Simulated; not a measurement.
# H2Cl (doublet): one geometry, many settings at distance Cl1–H2 along a hydrogen transfer = 1.486 Å

What do other methods and options give for H2Cl (doublet) at this geometry, and how long do they take?

Computed with an electronic-structure code, Gaussian basis. Level: the settings change from run to run.

5 further runs of the same task are left out: 1 for a mislabelled method, 4 that didn't finish.

### 1 The geometry

The geometry derives from fragments relaxed apart (PBE0/def2-TZVP) and kept rigid, so it is no stationary point. A hydrogen atom is moved between rigid fragments.

3 atoms, charge 0, spin multiplicity 2.

Atoms are counted from 1 here; the program's logs count them from 0.

Bond lengths: Cl1–H2 1.486 Å, H2–H3 0.828 Å. Angles: Cl1–H2–H3 180.0°.

As a file:

```xyz
3
ClH2
Cl    0.0000    0.0000   -1.2667
H     0.0000    0.0000    0.2193
H     0.0000    0.0000    1.0473
```

### 2 BCCD(T) on UHF/aug-cc-pVDZ

Contents of in.yaml:

```yaml
crystal:
  periodic: [false, false, false]
  atoms:
    - {symbol: Cl, position_ang: [0.000000, 0.000000, -1.266667]}
    - {symbol: H, position_ang: [0.000000, 0.000000, 0.219333]}
    - {symbol: H, position_ang: [0.000000, 0.000000, 1.047333]}
basis:
  gaussian: {orbitals: aug-cc-pVDZ}
magnetization: {spin_polarized: true, initial_magnetization: 1}
correlation: {method: bccd_t, electrons: valence, diis_vectors: 4}
output: {forces: true}
```

Run with:

```console
$ dft run in.yaml --threads 1 --pin off --events-out ev --progress --plain --max-ram 2393MiB
```

Log, shortened:

```text
Functional definition: HF
  name "HF"
  cite "Fock, Z. Phys. 61, 126 (1930) doi:10.1007/BF01340294"
  parent pbe
[...]
434 factors; integrals over basis functions are off by at most 7.7e-4 eV
[...]
mean field -12532.71203736 eV, -460.5686723955 hartree, gradient 9.4e-7 eV, S^2 0.783759; 1 other end points of the search recorded, 0 dependent functions left out
determinant -12532.71203736 eV, -460.5686723955 hartree, with singles and doubles -12537.85116827 eV, -460.7575319733 hartree
determinant -12531.02320653 eV, -460.5066090074 hartree, with singles and doubles -12536.03167530 eV, -460.6906668397 hartree
5 core orbitals not correlated: weight in the atoms' cores, before any rotation towards them, 1.000 or more for the frozen orbitals, at most 0.000 for the correlated occupied ones
reference -12532.71203736 eV, -460.5686723955 hartree; 5, 4 occupied and 35, 36 virtual orbitals, 434 factors
second order -4.50095120 eV of doubles, -0.00000000 eV of singles
cycle   1  -5.12714870 eV  change   -1.3e-1 eV  update   1.7e-2
[...]
cycle  11  -5.13409908 eV  change    6.0e-7 eV  update   8.4e-7
perturbative correction -0.12422182 eV, -0.0045650678 hartree
[...]
Total energy: -12537.97035826 eV, -460.7619121245 hartree
Atom 0 at     0.000000     0.000000    -1.266667 Å, force     0.000000    -0.000000    -1.192972 eV/Å
Atom 1 at     0.000000     0.000000     0.219333 Å, force    -0.000000    -0.000000    -0.080185 eV/Å
Atom 2 at     0.000000     0.000000     1.047333 Å, force     0.000000    -0.000000     1.273157 eV/Å
Dipole moment:    -0.000000    -0.000000     0.246345 e Å
```

Wall time 2.7 s (1 thread of Arm Neoverse V2, shared host).

From the report: ⟨S²⟩ of the determinant 0.784 (pure doublet: 0.75); correlation -5.2583 eV; largest double amplitude 0.05.

### 3 MP2 on ROHF/6-31++G**

Contents of in.yaml:

```yaml
crystal:
  periodic: [false, false, false]
  atoms:
    - {symbol: Cl, position_ang: [0.000000, 0.000000, -1.266667]}
    - {symbol: H, position_ang: [0.000000, 0.000000, 0.219333]}
    - {symbol: H, position_ang: [0.000000, 0.000000, 1.047333]}
basis:
  gaussian: {orbitals: "6-31++G**"}
magnetization: {spin_polarized: false, initial_magnetization: 1}
correlation: {method: mp2, electrons: outside_noble_gas}
scf: {lower_state_search: off}
```

Same command.

Log, shortened:

```text
Functional definition: HF
  name "HF"
  cite "Fock, Z. Phys. 61, 126 (1930) doi:10.1007/BF01340294"
  parent pbe
[...]
309 factors; integrals over basis functions are off by at most 1.2e-3 eV
[...]
mean field -12531.75553484 eV, -460.5335215764 hartree, gradient 2.9e-6 eV, S^2 0.750000; 0 other end points of the search recorded, 0 dependent functions left out
5 core orbitals not correlated: weight in the atoms' cores, before any rotation towards them, 1.000 or more for the frozen orbitals, at most 0.000 for the correlated occupied ones
reference -12531.75553484 eV, -460.5335215764 hartree; 5, 4 occupied and 25, 26 virtual orbitals, 309 factors
second order -4.14031474 eV of doubles, -0.14666920 eV of singles
Total energy: -12536.04251878 eV, -460.6910653304 hartree
Checks for a lower state left out: stability, starts, cluster_reference, orbital_swaps, neighbouring_geometries, increment
```

It took 0.12 s on 1 thread of Arm Neoverse V2, shared host.

### 4 CCSD(T) on UHF/6-31G*

Contents of in.yaml:

```yaml
crystal:
  periodic: [false, false, false]
  atoms:
    - {symbol: Cl, position_ang: [0.000000, 0.000000, -1.266667]}
    - {symbol: H, position_ang: [0.000000, 0.000000, 0.219333]}
    - {symbol: H, position_ang: [0.000000, 0.000000, 1.047333]}
basis:
  gaussian: {orbitals: "6-31G*"}
magnetization: {spin_polarized: true, initial_magnetization: 1}
hamiltonian: {pseudopotentials: {relativity: scalar}}
correlation: {method: ccsd_t, electrons: all}
scf: {lower_state_search: off}
```

The command is unchanged.

Log, shortened:

```text
Functional definition: HF
  name "HF"
  cite "Fock, Z. Phys. 61, 126 (1930) doi:10.1007/BF01340294"
  parent pbe
[...]
228 factors; integrals over basis functions are off by at most 8.7e-4 eV
[...]
mean field -12565.81992499 eV, -461.7853648249 hartree, gradient 1.3e-6 eV, S^2 0.783711; 0 other end points of the search recorded, 0 dependent functions left out
reference -12565.81992499 eV, -461.7853648249 hartree; 10, 9 occupied and 13, 14 virtual orbitals, 228 factors
second order -3.87096035 eV of doubles, -0.00000000 eV of singles
cycle   1  -4.27817759 eV  change   -4.1e-1 eV  update   4.5e-2
[...]
cycle   8  -4.45056417 eV  change    1.7e-5 eV  update   2.0e-5
perturbative correction -0.07288827 eV, -0.0026785946 hartree
Total energy: -12570.34337743 eV, -461.9515986359 hartree
Relativity: scalar
Checks for a lower state left out: stability, starts, cluster_reference, orbital_swaps, neighbouring_geometries, increment
```

Wall time 0.39 s (1 thread of Arm Neoverse V2, shared host).

From the report: ⟨S²⟩ of the determinant 0.784 (pure doublet: 0.75); correlation -4.5235 eV; T1 0.008; largest double amplitude 0.07.

### 5 CCSD on UHF/pcseg-2

Contents of in.yaml:

```yaml
crystal:
  periodic: [false, false, false]
  atoms:
    - {symbol: Cl, position_ang: [0.000000, 0.000000, -1.266667]}
    - {symbol: H, position_ang: [0.000000, 0.000000, 0.219333]}
    - {symbol: H, position_ang: [0.000000, 0.000000, 1.047333]}
basis:
  gaussian: {orbitals: pcseg-2}
magnetization: {spin_polarized: true, initial_magnetization: 1}
correlation: {method: ccsd, electrons: outside_noble_gas}
scf: {omitted_lower_state_checks: [cluster_reference]}
```

The command is unchanged.

Log, shortened:

```text
Functional definition: HF
  name "HF"
  cite "Fock, Z. Phys. 61, 126 (1930) doi:10.1007/BF01340294"
  parent pbe
[...]
368 factors; integrals over basis functions are off by at most 1.3e-3 eV
[...]
mean field -12532.94271678 eV, -460.5771497081 hartree, gradient 3.3e-6 eV, S^2 0.785504; 0 other end points of the search recorded, 0 dependent functions left out
5 core orbitals not correlated: weight in the atoms' cores, before any rotation towards them, 1.000 or more for the frozen orbitals, at most 0.000 for the correlated occupied ones
reference -12532.94271678 eV, -460.5771497081 hartree; 5, 4 occupied and 52, 53 virtual orbitals, 368 factors
second order -5.41248487 eV of doubles, -0.00000000 eV of singles
cycle   1  -5.94251071 eV  change   -5.3e-1 eV  update   5.0e-2
[...]
cycle   9  -6.15734448 eV  change    7.1e-6 eV  update   8.6e-6
Total energy: -12539.10006126 eV, -460.8034279440 hartree
Checks for a lower state left out: cluster_reference
```

Run time: 0.72 s. Hardware: 1 thread of Arm Neoverse V2, shared host.

From the report: ⟨S²⟩ of the determinant 0.786 (pure doublet: 0.75); correlation -6.1573 eV; T1 0.013; largest double amplitude 0.06.

### 6 BCCD(T) on UHF/def2-SVPD

Contents of in.yaml:

```yaml
crystal:
  periodic: [false, false, false]
  atoms:
    - {symbol: Cl, position_ang: [0.000000, 0.000000, -1.266667]}
    - {symbol: H, position_ang: [0.000000, 0.000000, 0.219333]}
    - {symbol: H, position_ang: [0.000000, 0.000000, 1.047333]}
basis:
  gaussian: {orbitals: def2-SVPD}
magnetization: {spin_polarized: true, initial_magnetization: 1}
correlation: {method: bccd_t, electrons: all}
scf: {lower_state_search: light}
output: {forces: true}
```

Launched as before.

Log, shortened:

```text
Functional definition: HF
  name "HF"
  cite "Fock, Z. Phys. 61, 126 (1930) doi:10.1007/BF01340294"
  parent pbe
[...]
405 factors; integrals over basis functions are off by at most 1.2e-3 eV
[...]
mean field -12528.74732800 eV, -460.4229720139 hartree, gradient 1.8e-6 eV, S^2 0.783471; 1 other end points of the search recorded, 0 dependent functions left out
determinant -12528.74732800 eV, -460.4229720139 hartree, with singles and doubles -12534.10238810 eV, -460.6197668431 hartree
determinant -12527.03702689 eV, -460.3601196077 hartree, with singles and doubles -12532.28118446 eV, -460.5528388435 hartree
reference -12528.74732800 eV, -460.4229720139 hartree; 10, 9 occupied and 33, 34 virtual orbitals, 405 factors
second order -4.74993470 eV of doubles, -0.00000000 eV of singles
cycle   1  -5.34219846 eV  change   -2.1e-1 eV  update   2.0e-2
[...]
cycle  11  -5.35221314 eV  change    3.3e-7 eV  update   5.3e-7
perturbative correction -0.12667834 eV, -0.0046553433 hartree
[...]
Total energy: -12534.22621948 eV, -460.6243175623 hartree
Atom 0 at     0.000000     0.000000    -1.266667 Å, force     0.000000    -0.000000    -1.091249 eV/Å
Atom 1 at     0.000000     0.000000     0.219333 Å, force    -0.000000     0.000000    -0.146490 eV/Å
Atom 2 at     0.000000     0.000000     1.047333 Å, force     0.000000    -0.000000     1.237739 eV/Å
Dipole moment:     0.000000     0.000000     0.249601 e Å
```

Wall time 8 s (1 thread of Arm Neoverse V2, shared host).

From the report: ⟨S²⟩ of the determinant 0.783 (pure doublet: 0.75); correlation -5.4789 eV; largest double amplitude 0.05.

### 7 CASCI(3,7)/def2-SVP

Contents of in.yaml:

```yaml
crystal:
  periodic: [false, false, false]
  atoms:
    - {symbol: Cl, position_ang: [0.000000, 0.000000, -1.266667]}
    - {symbol: H, position_ang: [0.000000, 0.000000, 0.219333]}
    - {symbol: H, position_ang: [0.000000, 0.000000, 1.047333]}
basis:
  gaussian: {orbitals: def2-SVP}
magnetization: {spin_polarized: false, initial_magnetization: 1}
correlation: {active_space: {window: {electrons: 3, orbitals: 7}, fixed_orbitals: true}}
```

Launched as before.

Log:

```text
Functional definition: HF
  name "HF"
  cite "Fock, Z. Phys. 61, 126 (1930) doi:10.1007/BF01340294"
  parent pbe
  exchange = exact_x
  correlation = 0
262 factors; integrals over basis functions are off by at most 1.5e-3 eV
mean field evaluation 1: about -12527.7477 eV, gradient 8.7e0 eV
mean field evaluation 2: about -12527.7483 eV, gradient 8.7e0 eV
mean field evaluation 4: about -12528.1940 eV, gradient 7.2e-1 eV
mean field evaluation 8: about -12528.2037 eV, gradient 5.5e-3 eV
mean field -12528.20368845 eV, -460.4029936290 hartree, gradient 6.5e-6 eV, S^2 0.750000; 0 other end points of the search recorded, 0 dependent functions left out
reference -12528.20368845 eV, -460.4029936290 hartree; 10, 9 occupied and 18, 19 virtual orbitals, 262 factors
state -12528.37746076 eV, -460.4093796436 hartree
WARN: the results are in doubt because the space or a class takes a part of the degenerate orbitals at -12.7447 eV
Total energy: -12528.37746076 eV, -460.4093796436 hartree
In doubt: the space or a class takes a part of the degenerate orbitals at -12.7447 eV
```

Run time: 0.09 s. Hardware: 1 thread of Arm Neoverse V2, shared host.

From the report: 75 determinants; active occupations 1.99, 1.00, 0.00, 0.00, 0.00, 0.00, 0.00. Mind the lines of doubt at the end of the log.

### 8 The runs in one table

 † marks a result that the program doubts.

| level | correlated | functions | energy (eV) | time |
| --- | --- | --- | --- | --- |
| BCCD(T) on UHF/aug-cc-pVDZ | valence | 45 | -12537.9704 | 2.7 s |
| MP2 on ROHF/6-31++G** | outside noble gas | 35 | -12536.0425 | 0.12 s |
| CCSD(T) on UHF/6-31G* (relativity set) | all | 23 | -12570.3434 | 0.39 s |
| CCSD on UHF/pcseg-2 | outside noble gas | 62 | -12539.1001 | 0.72 s |
| BCCD(T) on UHF/def2-SVPD | all | 43 | -12534.2262 | 8 s |
| CASCI(3,7)/def2-SVP † |  | 28 | -12528.3775 | 0.09 s |

### 9 Results

| quantity | value |
| --- | --- |
| runs | 6 |
| quickest | CASCI(3,7)/def2-SVP †, 0.09 s |
| slowest | BCCD(T) on UHF/def2-SVPD, 8 s |

Total energies in different bases, with other cores or another treatment of relativity can't be set against each other. BCCD(T) on UHF/def2-SVPD took 89 times as long as CASCI(3,7)/def2-SVP †; the jobs differ in more than the method.
